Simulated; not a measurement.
**SiC (singlet): the correlation ladder at distance Si1–C2 = 1.319 Å, 6-31G**

How much of the correlation energy of SiC (singlet) does each wave-function method recover here?

Computed with an electronic-structure code, Gaussian basis. Level: 6-31G, core rule «outside noble gas», up to 6 orbitals frozen.

Plan: UHF; CCSD(T) on RHF; CCSD(T) on UHF; BCCD(T) on RHF; CISD; CCSDT(Q) on RHF; CCSDT(Q) on UHF; CISDTQ; CCSDTQ on RHF; CCSDTQ on UHF; CASSCF and MRCISD+Q, 2 electrons in 2 orbitals; CASSCF and NEVPT2, 2 electrons in 2 orbitals; CASSCF and MRCISD+Q, 8 electrons in 8 orbitals; CASSCF and NEVPT2, 8 electrons in 8 orbitals; Full CI.

30 further runs of the same task are left out: 3 for a known fault of the program, 21 that didn't finish, 6 set aside as unsound or not needed.

### Step 1. The system

The geometry derives from a PBE0/def2-TZVP stationary point (not a proven minimum). One bond is set to the value named and the two fragments are kept rigid.

2 atoms, charge 0, spin multiplicity 1.

Atoms are counted from 1 here; the program's logs count them from 0.

Bond lengths: Si1–C2 1.319 Å.

In the tables R marks a restricted determinant and U an unrestricted one; 'valence' is the active space of 8 electrons in 8 orbitals; 'pair' is the active space of 2 electrons in 2 orbitals; energies count from the table's Hartree-Fock row.

### Step 2. UHF

The input, in.yaml:

```yaml
crystal:
  periodic: [false, false, false]
  atoms:
    - {symbol: Si, position_ang: [0.000000, 0.000000, 0.000000]}
    - {symbol: C, position_ang: [0.000000, 0.000000, 1.319000]}
basis:
  gaussian: {orbitals: 6-31G}
magnetization: {spin_polarized: true, initial_magnetization: 0}
hamiltonian: {xc: hf}
output: {orbitals: {seedname: orbitals}}
```

Run with:

```bash
dft run in.yaml --threads 1 --pin off --events-out ev --progress --plain --max-ram 2393MiB
```

Standard output:

```text
Functional definition: HF
  name "HF"
  cite "Fock, Z. Phys. 61, 126 (1930) doi:10.1007/BF01340294"
  parent pbe
  exchange = exact_x
  correlation = 0
270 factors; integrals over basis functions are off by at most 5.5e-5 eV
mean field evaluation 1: about -8876.7518 eV, gradient 1.8e1 eV
mean field evaluation 2: about -8876.7602 eV, gradient 1.8e1 eV
mean field evaluation 4: about -8879.1990 eV, gradient 2.1e0 eV
mean field evaluation 8: about -8879.4010 eV, gradient 2.8e-2 eV
mean field evaluation 16: about -8879.9853 eV, gradient 2.4e-2 eV
mean field evaluation 32: about -8880.6511 eV, gradient 2.0e-6 eV
mean field evaluation 64: about -8879.6293 eV, gradient 4.9e-2 eV
mean field evaluation 96: about -8879.4010 eV, gradient 1.5e-4 eV
mean field -8880.65107414 eV, -326.3579074531 hartree, gradient 1.8e-6 eV, S^2 1.471115; 6 other end points of the search recorded, 0 dependent functions left out
reference -8880.65107414 eV, -326.3579074531 hartree; 10, 10 occupied and 12, 12 virtual orbitals, 270 factors
Total energy: -8880.65107414 eV, -326.3579074531 hartree
```

It took 0.24 s on 1 thread of Arm Neoverse V2, shared host.

From the report: ⟨S²⟩ of the determinant 1.471 (pure singlet: 0.00). The determinant is far from a pure spin state, so its energy mixes those of several spin states (harmless only where they are near-degenerate, as at dissociation).

The unrestricted solution breaks the spin symmetry, so the restricted determinant is unstable here.

### Step 3. CCSD(T) on RHF

The input, in.yaml:

```yaml
crystal:
  periodic: [false, false, false]
  atoms:
    - {symbol: Si, position_ang: [0.000000, 0.000000, 0.000000]}
    - {symbol: C, position_ang: [0.000000, 0.000000, 1.319000]}
basis:
  gaussian: {orbitals: 6-31G}
magnetization: {spin_polarized: false}
correlation: {method: ccsd_t, electrons: outside_noble_gas}
```

The command is unchanged.

Standard output, cut to the lines that bear on the results:

```text
Functional definition: HF
  name "HF"
  cite "Fock, Z. Phys. 61, 126 (1930) doi:10.1007/BF01340294"
  parent pbe
[...]
270 factors; integrals over basis functions are off by at most 5.5e-5 eV
[...]
mean field -8879.40104840 eV, -326.3119698544 hartree, gradient 1.4e-6 eV, S^2 0.000000; 3 other end points of the search recorded, 0 dependent functions left out; unrestricted orbitals would lower it
determinant -8879.40104840 eV, -326.3119698544 hartree, with singles and doubles -8884.21810744 eV, -326.4889935092 hartree
determinant -8876.26492524 eV, -326.1967194542 hartree, with singles and doubles -8879.50346948 eV, -326.3157337599 hartree
6 core orbitals not correlated: weight in the atoms' cores, before any rotation towards them, 1.000 or more for the frozen orbitals, at most 0.000 for the correlated occupied ones
reference -8879.40104840 eV, -326.3119698544 hartree; 4, 4 occupied and 12, 12 virtual orbitals, 270 factors
second order -3.89829145 eV of doubles, -0.00000000 eV of singles
cycle   1  -4.82152748 eV  change   -4.5e-3 eV  update   2.6e-3
[...]
cycle  11  -4.82304382 eV  change   -2.2e-6 eV  update   5.8e-7
perturbative correction -0.41444520 eV, -0.0152305802 hartree
Total energy: -8884.63853741 eV, -326.5044440256 hartree
```

Wall time 0.27 s (1 thread of Arm Neoverse V2, shared host).

From the report: correlation -5.2375 eV; T1 0.108; largest double amplitude 0.23.

### Step 4. CCSD(T) on UHF

Edit in.yaml of step 3 so:

```diff
@@ -7,3 +7,3 @@
   gaussian: {orbitals: 6-31G}
-magnetization: {spin_polarized: false}
+magnetization: {spin_polarized: true, initial_magnetization: 0}
 correlation: {method: ccsd_t, electrons: outside_noble_gas}
```

Launched as before.

Standard output, cut to the lines that bear on the results:

```text
Functional definition: HF
  name "HF"
  cite "Fock, Z. Phys. 61, 126 (1930) doi:10.1007/BF01340294"
  parent pbe
[...]
270 factors; integrals over basis functions are off by at most 5.5e-5 eV
[...]
mean field -8880.65107414 eV, -326.3579074531 hartree, gradient 2.0e-6 eV, S^2 1.471115; 12 other end points of the search recorded, 0 dependent functions left out
determinant -8880.65107414 eV, -326.3579074531 hartree, with singles and doubles -8884.01582300 eV, -326.4815596929 hartree
determinant -8879.98510328 eV, -326.3334334756 hartree, with singles and doubles -8884.06920949 eV, -326.4835216103 hartree
determinant -8879.92335168 eV, -326.3311641462 hartree, with singles and doubles -8884.08447506 eV, -326.4840826095 hartree
determinant -8879.62937449 eV, -326.3203606837 hartree, with singles and doubles -8882.82358668 eV, -326.4377458163 hartree
[...]
determinant -8879.98510328 eV, -326.3334334756 hartree, with singles and doubles -8884.31355470 eV, -326.4925011311 hartree
determinant -8879.92335168 eV, -326.3311641462 hartree, with singles and doubles -8884.27085798 eV, -326.4909320555 hartree
determinant -8879.40104840 eV, -326.3119698544 hartree, with singles and doubles -8884.22407538 eV, -326.4892128270 hartree
6 core orbitals not correlated: weight in the atoms' cores, before any rotation towards them, 1.000 or more for the frozen orbitals, at most 0.000 for the correlated occupied ones
reference -8880.65107414 eV, -326.3579074531 hartree; 4, 4 occupied and 12, 12 virtual orbitals, 270 factors
second order -2.29440325 eV of doubles, -0.00000000 eV of singles
cycle   1  -3.54363273 eV  change   -1.3e-6 eV  update   2.6e-6
perturbative correction -0.16918879 eV, -0.0062175734 hartree
WARN: the results are in doubt because among natural orbitals full CI differs from the method by -0.228 eV
Total energy: -8884.36389565 eV, -326.4943511272 hartree
In doubt: among natural orbitals full CI differs from the method by -0.228 eV
```

It took 1 s on 1 thread of Arm Neoverse V2, shared host.

From the report: ⟨S²⟩ of the determinant 1.471 (pure singlet: 0.00); correlation -3.7128 eV; T1 0.123; largest double amplitude 0.21. The determinant is far from a pure spin state, so its energy mixes those of several spin states (harmless only where they are near-degenerate, as at dissociation). Mind the lines of doubt at the end of the log.

### Step 5. BCCD(T) on RHF

The input, in.yaml:

```yaml
crystal:
  periodic: [false, false, false]
  atoms:
    - {symbol: Si, position_ang: [0.000000, 0.000000, 0.000000]}
    - {symbol: C, position_ang: [0.000000, 0.000000, 1.319000]}
basis:
  gaussian: {orbitals: 6-31G}
magnetization: {spin_polarized: false}
correlation: {method: bccd_t, electrons: outside_noble_gas}
```

Same command.

Standard output, cut to the lines that bear on the results:

```text
Functional definition: HF
  name "HF"
  cite "Fock, Z. Phys. 61, 126 (1930) doi:10.1007/BF01340294"
  parent pbe
[...]
270 factors; integrals over basis functions are off by at most 5.5e-5 eV
[...]
mean field -8879.40104840 eV, -326.3119698544 hartree, gradient 1.4e-6 eV, S^2 0.000000; 3 other end points of the search recorded, 0 dependent functions left out; unrestricted orbitals would lower it
determinant -8879.40104840 eV, -326.3119698544 hartree, with singles and doubles -8884.21810744 eV, -326.4889935092 hartree
determinant -8876.26492524 eV, -326.1967194542 hartree, with singles and doubles -8879.50346948 eV, -326.3157337599 hartree
6 core orbitals not correlated: weight in the atoms' cores, before any rotation towards them, 1.000 or more for the frozen orbitals, at most 0.000 for the correlated occupied ones
reference -8879.40104840 eV, -326.3119698544 hartree; 4, 4 occupied and 12, 12 virtual orbitals, 270 factors
second order -3.89829145 eV of doubles, -0.00000000 eV of singles
cycle   1  -4.53274273 eV  change    2.8e-1 eV  update   1.1e-1
[...]
cycle  14  -4.76284947 eV  change   -2.5e-8 eV  update   5.7e-7
perturbative correction -0.40623263 eV, -0.0149287737 hartree
WARN: the results are in doubt because among natural orbitals full CI differs from the method by -0.102 eV
Total energy: -8884.57013049 eV, -326.5019301177 hartree
In doubt: among natural orbitals full CI differs from the method by -0.102 eV
```

Wall time 0.33 s (1 thread of Arm Neoverse V2, shared host).

From the report: correlation -5.1691 eV; largest double amplitude 0.26. The program marks this result as in doubt; its last lines say why.

### Step 6. CISD

Edit in.yaml of step 5 so:

```diff
@@ -7,3 +7,2 @@
   gaussian: {orbitals: 6-31G}
-magnetization: {spin_polarized: false}
-correlation: {method: bccd_t, electrons: outside_noble_gas}
+correlation: {active_space: {ras: {orbitals: [4, 0, 12], electrons: 8, max_holes: 2, max_particles: 2}, fixed_orbitals: true}}
```

Launched as before.

Standard output:

```text
Functional definition: HF
  name "HF"
  cite "Fock, Z. Phys. 61, 126 (1930) doi:10.1007/BF01340294"
  parent pbe
  exchange = exact_x
  correlation = 0
270 factors; integrals over basis functions are off by at most 5.5e-5 eV
mean field evaluation 1: about -8876.7518 eV, gradient 2.6e1 eV
mean field evaluation 2: about -8876.7602 eV, gradient 2.6e1 eV
mean field evaluation 4: about -8879.1990 eV, gradient 2.9e0 eV
mean field evaluation 8: about -8879.4010 eV, gradient 4.0e-2 eV
mean field evaluation 16: about -8870.6415 eV, gradient 4.8e1 eV
mean field evaluation 32: about -8879.4010 eV, gradient 1.4e-6 eV
mean field -8879.40104840 eV, -326.3119698544 hartree, gradient 1.4e-6 eV, S^2 0.000000; 2 other end points of the search recorded, 0 dependent functions left out
reference -8879.40104840 eV, -326.3119698544 hartree; 10, 10 occupied and 12, 12 virtual orbitals, 270 factors
state -8883.68413738 eV, -326.4693704712 hartree
Total energy: -8883.68413738 eV, -326.4693704712 hartree
```

Wall time 0.21 s (1 thread of Arm Neoverse V2, shared host).

From the report: 889 determinants.

### Step 7. CCSDT(Q) on RHF

The input, in.yaml:

```yaml
crystal:
  periodic: [false, false, false]
  atoms:
    - {symbol: Si, position_ang: [0.000000, 0.000000, 0.000000]}
    - {symbol: C, position_ang: [0.000000, 0.000000, 1.319000]}
basis:
  gaussian: {orbitals: 6-31G}
magnetization: {spin_polarized: false}
correlation: {method: ccsdt_q, electrons: outside_noble_gas}
```

Same command.

Standard output, cut to the lines that bear on the results:

```text
Functional definition: HF
  name "HF"
  cite "Fock, Z. Phys. 61, 126 (1930) doi:10.1007/BF01340294"
  parent pbe
[...]
457 factors; integrals over basis functions are off by at most 7.0e-8 eV
[...]
mean field -8879.40112900 eV, -326.3119728165 hartree, gradient 1.8e-6 eV, S^2 0.000000; 3 other end points of the search recorded, 0 dependent functions left out; unrestricted orbitals would lower it
determinant -8879.40112900 eV, -326.3119728165 hartree, with singles and doubles -8884.21818826 eV, -326.4889964792 hartree
determinant -8876.26497065 eV, -326.1967211230 hartree, with singles and doubles -8879.50352947 eV, -326.3157359642 hartree
6 core orbitals not correlated: weight in the atoms' cores, before any rotation towards them, 1.000 or more for the frozen orbitals, at most 0.000 for the correlated occupied ones
reference -8879.40112900 eV, -326.3119728165 hartree; 4, 4 occupied and 12, 12 virtual orbitals, 457 factors
second order -3.89830071 eV of doubles, -0.00000000 eV of singles
cycle   1  -3.90292968 eV  change   -4.6e-3 eV  update   1.8e-1
[...]
cycle  18  -5.18669284 eV  change    6.5e-7 eV  update   2.4e-7
perturbative correction -0.06256273 eV, -0.0022991380 hartree
Total energy: -8884.65038457 eV, -326.5048794007 hartree
```

Wall time 0.6 s (1 thread of Arm Neoverse V2, shared host).

From the report: correlation -5.2493 eV; T1 0.111; largest double amplitude 0.33.

### Step 8. CCSDT(Q) on UHF

Edit in.yaml of step 7 so:

```diff
@@ -7,3 +7,3 @@
   gaussian: {orbitals: 6-31G}
-magnetization: {spin_polarized: false}
+magnetization: {spin_polarized: true, initial_magnetization: 0}
 correlation: {method: ccsdt_q, electrons: outside_noble_gas}
```

Launched as before.

Standard output, cut to the lines that bear on the results:

```text
Functional definition: HF
  name "HF"
  cite "Fock, Z. Phys. 61, 126 (1930) doi:10.1007/BF01340294"
  parent pbe
[...]
457 factors; integrals over basis functions are off by at most 7.0e-8 eV
[...]
mean field -8880.65114919 eV, -326.3579102111 hartree, gradient 2.4e-6 eV, S^2 1.471116; 12 other end points of the search recorded, 0 dependent functions left out
determinant -8880.65114919 eV, -326.3579102111 hartree, with singles and doubles -8884.01590085 eV, -326.4815625541 hartree
determinant -8879.98518019 eV, -326.3334363020 hartree, with singles and doubles -8884.06929172 eV, -326.4835246322 hartree
determinant -8879.92342727 eV, -326.3311669240 hartree, with singles and doubles -8884.08455511 eV, -326.4840855517 hartree
determinant -8879.62944404 eV, -326.3203632393 hartree, with singles and doubles -8882.82366784 eV, -326.4377487991 hartree
[...]
determinant -8879.98518019 eV, -326.3334363020 hartree, with singles and doubles -8884.31363340 eV, -326.4925040234 hartree
determinant -8879.92342727 eV, -326.3311669240 hartree, with singles and doubles -8884.27093742 eV, -326.4909349752 hartree
determinant -8879.40112900 eV, -326.3119728165 hartree, with singles and doubles -8884.22415598 eV, -326.4892157888 hartree
6 core orbitals not correlated: weight in the atoms' cores, before any rotation towards them, 1.000 or more for the frozen orbitals, at most 0.000 for the correlated occupied ones
reference -8880.65114919 eV, -326.3579102111 hartree; 4, 4 occupied and 12, 12 virtual orbitals, 457 factors
second order -2.29441064 eV of doubles, -0.00000000 eV of singles
cycle   1  -2.52595369 eV  change   -2.3e-1 eV  update   1.0e-1
[...]
cycle  25  -3.87129788 eV  change   -4.3e-7 eV  update   2.3e-7
perturbative correction -0.08335617 eV, -0.0030632827 hartree
Total energy: -8884.60580323 eV, -326.5032410667 hartree
```

Run time: 3.3 s. Hardware: 1 thread of Arm Neoverse V2, shared host.

From the report: ⟨S²⟩ of the determinant 1.471 (pure singlet: 0.00); correlation -3.9547 eV; T1 0.150; largest double amplitude 0.34. The determinant is far from a pure spin state, so its energy mixes those of several spin states (harmless only where they are near-degenerate, as at dissociation).

### Step 9. CISDTQ

The input, in.yaml:

```yaml
crystal:
  periodic: [false, false, false]
  atoms:
    - {symbol: Si, position_ang: [0.000000, 0.000000, 0.000000]}
    - {symbol: C, position_ang: [0.000000, 0.000000, 1.319000]}
basis:
  gaussian: {orbitals: 6-31G}
correlation: {active_space: {ras: {orbitals: [4, 0, 12], electrons: 8, max_holes: 4, max_particles: 4}, fixed_orbitals: true}}
```

Launched as before.

Standard output:

```text
Functional definition: HF
  name "HF"
  cite "Fock, Z. Phys. 61, 126 (1930) doi:10.1007/BF01340294"
  parent pbe
  exchange = exact_x
  correlation = 0
270 factors; integrals over basis functions are off by at most 5.5e-5 eV
mean field evaluation 1: about -8876.7518 eV, gradient 2.6e1 eV
mean field evaluation 2: about -8876.7602 eV, gradient 2.6e1 eV
mean field evaluation 4: about -8879.1990 eV, gradient 2.9e0 eV
mean field evaluation 8: about -8879.4010 eV, gradient 4.0e-2 eV
mean field evaluation 16: about -8870.6415 eV, gradient 4.8e1 eV
mean field evaluation 32: about -8879.4010 eV, gradient 1.4e-6 eV
mean field -8879.40104840 eV, -326.3119698544 hartree, gradient 1.4e-6 eV, S^2 0.000000; 2 other end points of the search recorded, 0 dependent functions left out
reference -8879.40104840 eV, -326.3119698544 hartree; 10, 10 occupied and 12, 12 virtual orbitals, 270 factors
state -8884.56020200 eV, -326.5015652522 hartree
Total energy: -8884.56020200 eV, -326.5015652522 hartree
```

Wall time 0.87 s (1 thread of Arm Neoverse V2, shared host).

From the report: 71,423 determinants.

### Step 10. CCSDTQ on RHF

The input, in.yaml:

```yaml
crystal:
  periodic: [false, false, false]
  atoms:
    - {symbol: Si, position_ang: [0.000000, 0.000000, 0.000000]}
    - {symbol: C, position_ang: [0.000000, 0.000000, 1.319000]}
basis:
  gaussian: {orbitals: 6-31G}
magnetization: {spin_polarized: false}
correlation: {method: ccsdtq, electrons: outside_noble_gas}
```

The command is unchanged.

Standard output, cut to the lines that bear on the results:

```text
Functional definition: HF
  name "HF"
  cite "Fock, Z. Phys. 61, 126 (1930) doi:10.1007/BF01340294"
  parent pbe
[...]
457 factors; integrals over basis functions are off by at most 7.0e-8 eV
[...]
mean field -8879.40112900 eV, -326.3119728165 hartree, gradient 1.8e-6 eV, S^2 0.000000; 3 other end points of the search recorded, 0 dependent functions left out; unrestricted orbitals would lower it
determinant -8879.40112900 eV, -326.3119728165 hartree, with singles and doubles -8884.21818826 eV, -326.4889964792 hartree
determinant -8876.26497065 eV, -326.1967211230 hartree, with singles and doubles -8879.50352947 eV, -326.3157359642 hartree
6 core orbitals not correlated: weight in the atoms' cores, before any rotation towards them, 1.000 or more for the frozen orbitals, at most 0.000 for the correlated occupied ones
reference -8879.40112900 eV, -326.3119728165 hartree; 4, 4 occupied and 12, 12 virtual orbitals, 457 factors
second order -3.89830071 eV of doubles, -0.00000000 eV of singles
cycle   1  -3.90292965 eV  change   -4.6e-3 eV  update   1.8e-1
[...]
cycle  18  -5.22558294 eV  change    8.1e-7 eV  update   7.1e-7
Total energy: -8884.62671194 eV, -326.5040094477 hartree
```

It took 2.7 s on 1 thread of Arm Neoverse V2, shared host.

From the report: correlation -5.2256 eV; T1 0.110; largest double amplitude 0.33.

### Step 11. CCSDTQ on UHF

Edit in.yaml of step 10 so:

```diff
@@ -7,3 +7,3 @@
   gaussian: {orbitals: 6-31G}
-magnetization: {spin_polarized: false}
+magnetization: {spin_polarized: true, initial_magnetization: 0}
 correlation: {method: ccsdtq, electrons: outside_noble_gas}
```

Same command.

Standard output, cut to the lines that bear on the results:

```text
Functional definition: HF
  name "HF"
  cite "Fock, Z. Phys. 61, 126 (1930) doi:10.1007/BF01340294"
  parent pbe
[...]
457 factors; integrals over basis functions are off by at most 7.0e-8 eV
[...]
mean field -8880.65114919 eV, -326.3579102111 hartree, gradient 2.4e-6 eV, S^2 1.471116; 12 other end points of the search recorded, 0 dependent functions left out
determinant -8880.65114919 eV, -326.3579102111 hartree, with singles and doubles -8884.01590085 eV, -326.4815625541 hartree
determinant -8879.98518019 eV, -326.3334363020 hartree, with singles and doubles -8884.06929172 eV, -326.4835246322 hartree
determinant -8879.92342727 eV, -326.3311669240 hartree, with singles and doubles -8884.08455511 eV, -326.4840855517 hartree
determinant -8879.62944404 eV, -326.3203632393 hartree, with singles and doubles -8882.82366784 eV, -326.4377487991 hartree
[...]
determinant -8880.65114919 eV, -326.3579102111 hartree, with singles and doubles -8884.19478439 eV, -326.4881364030 hartree
determinant -8879.98518019 eV, -326.3334363020 hartree, with singles and doubles -8884.31363340 eV, -326.4925040234 hartree
determinant -8879.92342727 eV, -326.3311669240 hartree, with singles and doubles -8884.27093742 eV, -326.4909349752 hartree
determinant -8879.40112900 eV, -326.3119728165 hartree, with singles and doubles -8884.22415598 eV, -326.4892157888 hartree
6 core orbitals not correlated: weight in the atoms' cores, before any rotation towards them, 1.000 or more for the frozen orbitals, at most 0.000 for the correlated occupied ones
reference -8880.65114919 eV, -326.3579102111 hartree; 4, 4 occupied and 12, 12 virtual orbitals, 457 factors
second order -2.29441064 eV of doubles, -0.00000000 eV of singles
cycle   1  -2.52595369 eV  change   -2.3e-1 eV  update   1.0e-1
[...]
cycle  29  -3.96586307 eV  change   -1.5e-7 eV  update   1.7e-7
Total energy: -8884.61701226 eV, -326.5036529909 hartree
```

Run time: 22 s. Hardware: 1 thread of Arm Neoverse V2, shared host.

From the report: ⟨S²⟩ of the determinant 1.471 (pure singlet: 0.00); correlation -3.9659 eV; T1 0.160; largest double amplitude 0.39. The determinant is far from a pure spin state, so its energy mixes those of several spin states (harmless only where they are near-degenerate, as at dissociation).

(Continued in part 2 of 2.)
